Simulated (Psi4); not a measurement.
**A workflow on H2S (hydrogen sulfide)**

We compute a geometry optimisation (PBE-D3(BJ)/def2-SVP), then the harmonic vibrations of H2S (hydrogen sulfide). The job is set up through a Python script.

The calculation is run with Psi4 1.11.

**Measured values to compare with.**

From NIST CCCBDB, for the gas: dipole moment 0.97 D.

The results are compared with them further down.

### Step 1. The molecule

H2S: 3 atoms, total charge 0, spin state singlet. As SMILES, `S`. Geometry: relaxed at PBE0-D4/def2-TZVP. The run starts from this shape.

Bond lengths: S1–H2 1.341 Å, S1–H3 1.341 Å. Angles: H2–S1–H3 92.3°.

### Step 2. A geometry optimisation at PBE-D3(BJ)/def2-SVP (density fitting) (run 1)

calc.py reads:

```python
import psi4

psi4.set_memory('1600 MB')
psi4.set_num_threads(1)
psi4.set_output_file('h2s.out', False)

mol = psi4.geometry("""
0 1
S      0.93635929    -0.53025715     0.46090420
H      0.18500419     1.88537975     0.30689152
H     -1.12136348    -1.35512260    -0.76779572
units bohr
""")

psi4.set_options({
    'basis': 'def2-SVP',
    'geom_maxiter': 60,
})

energy_value, wavefunction = psi4.optimize("pbe-d3bj2b", molecule=mol, return_wfn=True)
print('E =', round(energy_value, 9))
print(mol.to_string(dtype='xyz', units='Angstrom'))
for k, v in sorted(psi4.core.scalar_variables().items()):
    print(f'{k:45s} {v:18.10f}')
```

Launch:

```sh
$ python calc.py
```

h2s.out:

```text
[...]
  Running in cs symmetry.
[...]
  Nuclear repulsion =   12.899079527231992
[...]
  Multiplicity = 1
[...]
  Nalpha       = 9
  Nbeta        = 9
[...]
    Number of basis functions: 28
[...]
   @DF-RKS iter   1:  -399.04016171563700   -8.81871e-02   1.24283e-02 ADIIS/DIIS
[...]
   @DF-RKS iter   5:  -399.08447189759886   -4.77485e-12   5.07652e-09 DIIS
[...]
    Orbital Energies [Eh]
    ---------------------
    Doubly Occupied:
       1Ap   -88.030772     2Ap    -7.674160     3Ap    -5.702754
       4Ap    -5.699245     1App   -5.690064     5Ap    -0.666032
       6Ap    -0.392761     7Ap    -0.321013     2App   -0.214701
[...]
  @DF-RKS Final Energy:  -399.08447189759886
   => Energetics <=
    Nuclear Repulsion Energy =             12.7137469159256717
    One-Electron Energy =                -576.2624430984869832
    Two-Electron Energy =                 190.6764656508672999
    DFT Exchange-Correlation Energy =     -26.2114402345796584
    Empirical Dispersion Energy =          -0.0008011313251386
    VV10 Nonlocal Energy =                  0.0000000000000000
    Total Energy =                       -399.0844718975988599
[...]
 Multipole Moments:
 ------------------------------------------------------------------------------------
     Multipole            Electronic (a.u.)      Nuclear  (a.u.)        Total (a.u.)
 ------------------------------------------------------------------------------------
 L = 1.  Multiply by 2.5417464519 to convert [e a0] to [Debye]
 Dipole X            :          1.0405656           -1.4916708           -0.4511052
 Dipole Y            :         -0.5317439            0.7622650            0.2305211
 Dipole Z            :          0.0000000            0.0000000            0.0000000
 Magnitude           :                                                    0.5065924
[...]
  -Total Gradient:
     Atom            X                  Y                   Z
    ------   -----------------  -----------------  -----------------
       1        0.000006972062    -0.000003671676     0.000000000000
       2       -0.000005874345    -0.000001490272     0.000000000000
       3       -0.000002105345     0.000005676871     0.000000000000
[...]
    Final optimized geometry and variables:
    Molecular point group: cs
    Full point group: Cs
    Geometry (in Bohr), charge = 0, multiplicity = 1:
    S            0.094866879565    -0.048478323862     0.000000000000
    H           -0.667232426701     2.407931940167     0.000000000000
    H           -2.342308444525    -0.870013778404     0.000000000000
[...]
```

The script printed:

```text
Optimizer: Optimization complete!
E = -399.084471898
3
0 1 H2S
S                     0.050201390713    -0.025653624200     0.000000000000
H                    -0.353084194430     1.274222707581     0.000000000000
H                    -1.239496249202    -0.460391464500     0.000000000000

CURRENT ENERGY                                   -399.0844718976
CURRENT REFERENCE ENERGY                         -399.0844718976
DD SOLVATION ENERGY                                 0.0000000000
DFT FUNCTIONAL TOTAL ENERGY                      -399.0836707663
DFT TOTAL ENERGY                                 -399.0844718976
DFT VV10 ENERGY                                     0.0000000000
DFT XC ENERGY                                     -26.2114402346
DISPERSION CORRECTION ENERGY                       -0.0008011313
GRID ELECTRONS ALPHA                                9.0000008172
GRID ELECTRONS BETA                                 9.0000008172
GRID ELECTRONS TOTAL                               18.0000016343
NUCLEAR REPULSION ENERGY                           12.7137469159
ONE-ELECTRON ENERGY                              -576.2624430985
OPTIMIZATION ITERATIONS                             3.0000000000
PBE-D3(BJ) DISPERSION CORRECTION ENERGY            -0.0008011313
PCM POLARIZATION ENERGY                             0.0000000000
PE ENERGY                                           0.0000000000
SCF ITERATION ENERGY                             -399.0844718976
SCF ITERATIONS                                      5.0000000000
SCF TOTAL ENERGY                                 -399.0844718976
TWO-ELECTRON ENERGY                               190.6764656509
XC GRID RADIAL POINTS                              75.0000000000
XC GRID SPHERICAL POINTS                          302.0000000000
XC GRID TOTAL POINTS                            64768.0000000000
```

Run time: 4.8 s. Hardware: 1 thread of AMD EPYC 9R45 (Zen 5), shared host; peak memory 0.28 GiB.

The path in brief:

```csv
step,energy from the first frame kept (eV),largest force (eV/Å)
0,0.0000,0.7651
1,-0.0103,0.0113
2,-0.0103,0.0004
```

After the run. Bond lengths: S1–H2 1.361 Å, S1–H3 1.361 Å. Angles: H2–S1–H3 91.4°.

### Step 3. The harmonic vibrations at PBE-D3(BJ)/def2-SVP (density fitting) (run 2)

h2s.xyz reads:

```xyz
3
H2S
S      0.496515    -0.281177     0.244399
H      0.084225     1.012888     0.156476
H     -0.611910    -0.713972    -0.416208
```

h2s.py reads:

```python
import psi4

psi4.set_memory(1600000000)
psi4.set_num_threads(1)
psi4.set_output_file('psi4.out', False)

with open('h2s.xyz') as f:
    atoms = ''.join(f.readlines()[2:])
mol = psi4.geometry('0 1\n' + atoms + '')

psi4.set_options(dict(basis='def2-SVP', t=900.0, rotational_symmetry_number=2))

energy_value = psi4.frequency('PBE-D3BJ')
print(f'total energy {energy_value:.8f} hartree = {energy_value * 27.211386:.5f} eV')
for k, v in sorted(psi4.core.scalar_variables().items()):
    print(f'{k:45s} {v:18.10f}')
```

Launch:

```sh
$ python h2s.py
```

psi4.out:

```text
[...]
  Running in cs symmetry.
[...]
  Nuclear repulsion =   12.713743273570300
[...]
  Multiplicity = 1
[...]
  Nalpha       = 9
  Nbeta        = 9
[...]
    Number of basis functions: 28
[...]
   @DF-RKS iter   1:  -399.04115706508958   -1.02926e-01   1.23306e-02 DIIS/ADIIS
[...]
  Running in c1 symmetry.
[...]
   @DF-RKS iter   8:  -399.08447189780543   -2.50111e-12   1.56611e-09 DIIS
[...]
    Orbital Energies [Eh]
    ---------------------
    Doubly Occupied:
       1A    -88.030772     2A     -7.674160     3A     -5.702754
       4A     -5.699245     5A     -5.690064     6A     -0.666031
       7A     -0.392761     8A     -0.321013     9A     -0.214701
[...]
  @DF-RKS Final Energy:  -399.08447189780543
   => Energetics <=
    Nuclear Repulsion Energy =             12.7137311115692153
    One-Electron Energy =                -576.2624109550190497
    Two-Electron Energy =                 190.6764482417190152
    DFT Exchange-Correlation Energy =     -26.2114391648089828
    Empirical Dispersion Energy =          -0.0008011312656350
    VV10 Nonlocal Energy =                  0.0000000000000000
    Total Energy =                       -399.0844718978054289
[...]
 Multipole Moments:
 ------------------------------------------------------------------------------------
     Multipole            Electronic (a.u.)      Nuclear  (a.u.)        Total (a.u.)
 ------------------------------------------------------------------------------------
 L = 1.  Multiply by 2.5417464519 to convert [e a0] to [Debye]
 Dipole X            :          1.0405660           -1.4916713           -0.4511052
 Dipole Y            :         -0.5317433            0.7622643            0.2305211
 Dipole Z            :         -0.0000000           -0.0000000           -0.0000000
 Magnitude           :                                                    0.5065924
[...]
  -Total Gradient:
     Atom            X                  Y                   Z
    ------   -----------------  -----------------  -----------------
       1        0.000007918218    -0.000003846073    -0.000000000341
       2       -0.000005908408    -0.000000839847     0.000000006575
       3       -0.000003017373     0.000005200778    -0.000000006234
[...]
  ==> Harmonic Vibrational Analysis <==
[...]
  Freq [cm^-1]                1150.0917           2624.3388           2648.4772
[...]
  IR activ [km/mol]             1.3317              1.2766              2.9520
[...]
  Total E_0, Enthalpy at 0 [K]                                                         -399.06983944 [Eh]
[...]
  Total H, Enthalpy at  900.00 [K]                                                     -399.05708751 [Eh]
[...]
  Total G, Gibbs energy at  900.00 [K]                                                 -399.14214837 [Eh]
[...]
```

On the terminal:

```text
total energy -399.08447190 hartree = -10859.64161 eV
CURRENT ENERGY                                   -399.0844718976
CURRENT REFERENCE ENERGY                         -399.0844718976
DD SOLVATION ENERGY                                 0.0000000000
DFT FUNCTIONAL TOTAL ENERGY                      -399.0836707663
DFT TOTAL ENERGY                                 -399.0844718976
DFT VV10 ENERGY                                     0.0000000000
DFT XC ENERGY                                     -26.2114399110
DISPERSION CORRECTION ENERGY                       -0.0008011313
ENTHALPY                                         -399.0570875090
ENTHALPY CORRECTION                                 0.0273843886
FINDIF NUMBER                                      11.0000000000
GIBBS FREE ENERGY                                -399.1421483705
GIBBS FREE ENERGY CORRECTION                       -0.0576764729
GRID ELECTRONS ALPHA                                9.0000008172
GRID ELECTRONS BETA                                 9.0000008172
GRID ELECTRONS TOTAL                               18.0000016344
NUCLEAR REPULSION ENERGY                           12.7137432736
ONE-ELECTRON ENERGY                              -576.2624346577
PBE-D3(BJ) DISPERSION CORRECTION ENERGY            -0.0008011313
PCM POLARIZATION ENERGY                             0.0000000000
PE ENERGY                                           0.0000000000
SCF ITERATION ENERGY                             -399.0844718976
SCF ITERATIONS                                      8.0000000000
SCF TOTAL ENERGY                                 -399.0844718976
THERMAL ENERGY                                   -399.0599376385
THERMAL ENERGY CORRECTION                           0.0245342592
TWO-ELECTRON ENERGY                               190.6764605289
ZERO K ENTHALPY                                  -399.0698394375
ZPVE                                                0.0146324601
```

It took 11 s on 1 thread of AMD EPYC 9R45 (Zen 5), shared host; peak memory 0.28 GiB.

### Step 4. Outcome

| quantity | value |
| --- | --- |
| run 1, PBE-D3(BJ)/def2-SVP: total energy at the end | -399.08447 Eh |
| run 1, PBE-D3(BJ)/def2-SVP: dipole moment | 1.29 D |
| run 1, PBE-D3(BJ)/def2-SVP: HOMO energy | -5.84 eV |
| run 1, PBE-D3(BJ)/def2-SVP: LUMO energy | 0.04 eV |
| run 1, PBE-D3(BJ)/def2-SVP: HOMO–LUMO gap | 5.89 eV |
| run 1, PBE-D3(BJ)/def2-SVP: dispersion energy | -2.10 kJ/mol |
| run 2, PBE-D3(BJ)/def2-SVP: lowest harmonic wavenumber | 1150 cm⁻¹ |
| run 2, PBE-D3(BJ)/def2-SVP: highest harmonic wavenumber | 2648 cm⁻¹ |
| run 2, PBE-D3(BJ)/def2-SVP: zero-point energy | 38.4 kJ/mol |
| run 2, PBE-D3(BJ)/def2-SVP: ideal-gas entropy at 900 K (symmetry number 2 as used) | 59.3 cal/(mol K) |

The optimisation (run 1, PBE-D3(BJ)/def2-SVP) took 3 steps and changed the energy by -0.010 eV. All 3 modes (run 2, PBE-D3(BJ)/def2-SVP) are real, so the shape is a minimum at this level. The measured dipole moment is 0.97 D (NIST CCCBDB); the computed value is 0.32 D (33 %) too high.
